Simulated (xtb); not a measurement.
xtb input (GFN2-xTB):

```bash
xtb mol.xyz --gfn 2 --sp --chrg -1 --uhf 0
```
mol.xyz:
```
7

C     -0.86779925    -0.02842753    -0.08465418
O     -0.88803194    -1.05093051     0.59213902
O      0.14572903     0.69139384    -0.44565963
H     -1.80224265     0.42334062    -0.47790280
C      1.53606667     0.43224451     0.07324310
H      1.59861714    -0.65948461     0.19327966
H      2.13244424     0.68953549    -0.81874536
```

Output:

```
-----------------------------------------------------------
     |                   =====================                   |
     |                           x T B                           |
     |                   =====================                   |
     |                         S. Grimme                         |
     |          Mulliken Center for Theoretical Chemistry        |
     |                    University of Bonn                     |
      -----------------------------------------------------------

   xtb is free software: you can redistribute it and/or modify it under
   the terms of the GNU Lesser General Public License as published by
   the Free Software Foundation, either version 3 of the License, or
   (at your option) any later version.

   xtb is distributed in the hope that it will be useful,
   but WITHOUT ANY WARRANTY; without even the implied warranty of
   MERCHANTABILITY or FITNESS FOR A PARTICULAR PURPOSE.  See the
   GNU Lesser General Public License for more details.

   Cite this work as:
   * C. Bannwarth, E. Caldeweyher, S. Ehlert, A. Hansen, P. Pracht,
     J. Seibert, S. Spicher, S. Grimme, WIREs Comput. Mol. Sci., 2020, 11,
     e01493. DOI: 10.1002/wcms.1493

   for GFN2-xTB:
   * C. Bannwarth, S. Ehlert and S. Grimme., J. Chem. Theory Comput., 2019,
     15, 1652-1671. DOI: 10.1021/acs.jctc.8b01176
   for GFN1-xTB:
   * S. Grimme, C. Bannwarth, P. Shushkov, J. Chem. Theory Comput., 2017,
     13, 1989-2009. DOI: 10.1021/acs.jctc.7b00118
   for GFN0-xTB:
   * P. Pracht, E. Caldeweyher, S. Ehlert, S. Grimme, ChemRxiv, 2019, preprint.
     DOI: 10.26434/chemrxiv.8326202.v1
   for GFN-FF:
   * S. Spicher and S. Grimme, Angew. Chem. Int. Ed., 2020, 59, 15665-15673.
     DOI: 10.1002/anie.202004239

   for ALPB and GBSA implicit solvation:
   * S. Ehlert, M. Stahn, S. Spicher, S. Grimme, J. Chem. Theory Comput.,
     2021, 17, 4250-4261. DOI: 10.1021/acs.jctc.1c00471

   for ddCOSMO and CPCM-X implicit solvation:
   * M. Stahn, S. Ehlert, S. Grimme, J. Phys. Chem. A,
     2023, XX, XXXX-XXXX. DOI: 10.1021/acs.jpca.3c04382

   for DFT-D4:
   * E. Caldeweyher, C. Bannwarth and S. Grimme, J. Chem. Phys., 2017,
     147, 034112. DOI: 10.1063/1.4993215
   * E. Caldeweyher, S. Ehlert, A. Hansen, H. Neugebauer, S. Spicher,
     C. Bannwarth and S. Grimme, J. Chem. Phys., 2019, 150, 154122.
     DOI: 10.1063/1.5090222
   * E. Caldeweyher, J.-M. Mewes, S. Ehlert and S. Grimme, Phys. Chem. Chem. Phys.
     2020, 22, 8499-8512. DOI: 10.1039/D0CP00502A

   for sTDA-xTB:
   * S. Grimme and C. Bannwarth, J. Chem. Phys., 2016, 145, 054103.
     DOI: 10.1063/1.4959605

   in the mass-spec context:
   * V. Asgeirsson, C. Bauer and S. Grimme, Chem. Sci., 2017, 8, 4879.
[...]

 SCC (total)                   0 d,  0 h,  0 min,  0.005 sec
 SCC setup                      ...        0 min,  0.000 sec (  3.596%)
 Dispersion                     ...        0 min,  0.000 sec (  1.220%)
 classical contributions        ...        0 min,  0.000 sec (  0.827%)
 integral evaluation            ...        0 min,  0.001 sec ( 12.531%)
 iterations                     ...        0 min,  0.003 sec ( 51.817%)
 molecular gradient             ...        0 min,  0.001 sec ( 24.940%)
 printout                       ...        0 min,  0.000 sec (  4.733%)

         :::::::::::::::::::::::::::::::::::::::::::::::::::::
         ::                     SUMMARY                     ::
         :::::::::::::::::::::::::::::::::::::::::::::::::::::
         :: total energy             -14.067238230414 Eh    ::
         :: gradient norm              0.037159688632 Eh/a0 ::
         :: HOMO-LUMO gap              2.259984357013 eV    ::
         ::.................................................::
         :: SCC energy               -14.166060481992 Eh    ::
         :: -> isotropic ES            0.171995104782 Eh    ::
         :: -> anisotropic ES         -0.003521163574 Eh    ::
         :: -> anisotropic XC         -0.000470085235 Eh    ::
         :: -> dispersion             -0.003485000908 Eh    ::
         :: repulsion energy           0.098822251578 Eh    ::
         :: add. restraining           0.000000000000 Eh    ::
         :: total charge              -1.000000000000 e     ::
         :::::::::::::::::::::::::::::::::::::::::::::::::::::

           -------------------------------------------------
          |                Property Printout                |
           -------------------------------------------------

    * Orbital Energies and Occupations

         #    Occupation            Energy/Eh            Energy/eV
      -------------------------------------------------------------
         1        2.0000           -0.5125249             -13.9465
         2        2.0000           -0.4913691             -13.3708
         3        2.0000           -0.4268024             -11.6139
         4        2.0000           -0.3702037             -10.0738
         5        2.0000           -0.3582521              -9.7485
         6        2.0000           -0.3499431              -9.5224
         7        2.0000           -0.3036092              -8.2616
         8        2.0000           -0.2641757              -7.1886
         9        2.0000           -0.2486312              -6.7656
        10        2.0000           -0.2107221              -5.7340
        11        2.0000           -0.2044599              -5.5636
        12        2.0000           -0.0920727              -2.5054 (HOMO)
        13                         -0.0090199              -0.2454 (LUMO)
        14                          0.2048040               5.5730
Note: The following floating-point exceptions are signalling: IEEE_UNDERFLOW_FLAG IEEE_DENORMAL
normal termination of xtb
        15                          0.3507042               9.5431
        16                          0.4115093              11.1977
        17                          0.4191060              11.4045
        18                          0.5258809              14.3099
        19                          0.8035876              21.8667
      -------------------------------------------------------------
                  HL-Gap            0.0830529 Eh            2.2600 eV
             Fermi-level           -0.0505463 Eh           -1.3754 eV

     #   Z          covCN         q      C6AA      α(0)
     1   6 C        2.640     0.321    21.553     7.595
     2   8 O        0.856    -0.539    24.676     6.660
     3   8 O        1.687    -0.326    19.450     5.954
     4   1 H        0.922    -0.090     5.210     3.570
     5   6 C        2.686    -0.182    32.732     9.363
     6   1 H        0.923    -0.084     5.019     3.504
     7   1 H        0.923    -0.101     5.597     3.700

 Mol. C6AA /au·bohr⁶  :        703.751686
 Mol. C8AA /au·bohr⁸  :      14728.994902
 Mol. α(0) /au        :         40.344660

Wiberg/Mayer (AO) data.
largest (>0.10) Wiberg bond orders for each atom

 ---------------------------------------------------------------------------
     #   Z sym  total        # sym  WBO       # sym  WBO       # sym  WBO
 ---------------------------------------------------------------------------
     1   6 C    3.950 --     2 O    1.562     3 O    1.287     4 H    0.908
                             5 C    0.170
     2   8 O    1.900 --     1 C    1.562     3 O    0.199
     3   8 O    2.322 --     1 C    1.287     5 C    0.825     2 O    0.199
     4   1 H    0.992 --     1 C    0.908
     5   6 C    3.044 --     6 H    0.976     7 H    0.969     3 O    0.825
                             1 C    0.170
     6   1 H    0.993 --     5 C    0.976
     7   1 H    0.990 --     5 C    0.969
 ---------------------------------------------------------------------------

Topologies differ in total number of bonds
Writing topology from bond orders to xtbtopo.mol

molecular dipole:
                 x           y           z       tot (Debye)
 q only:       -0.593       0.381      -0.199
   full:       -0.867       0.215      -0.736       2.942
molecular quadrupole (traceless):
                xx          xy          yy          xz          yz          zz
 q only:       -3.459      -3.434       0.279       2.042       2.768       3.181
  q+dip:       -3.949      -5.984      -0.092       0.328       2.939       4.041
   full:       -3.573      -5.984      -0.365       0.321       2.978       3.937

           -------------------------------------------------
          | TOTAL ENERGY              -14.067238230414 Eh   |
          | GRADIENT NORM               0.037159688632 Eh/α |
          | HOMO-LUMO GAP               2.259984357013 eV   |
           -------------------------------------------------

------------------------------------------------------------------------
------------------------------------------------------------------------
 total:
 SCF:
```
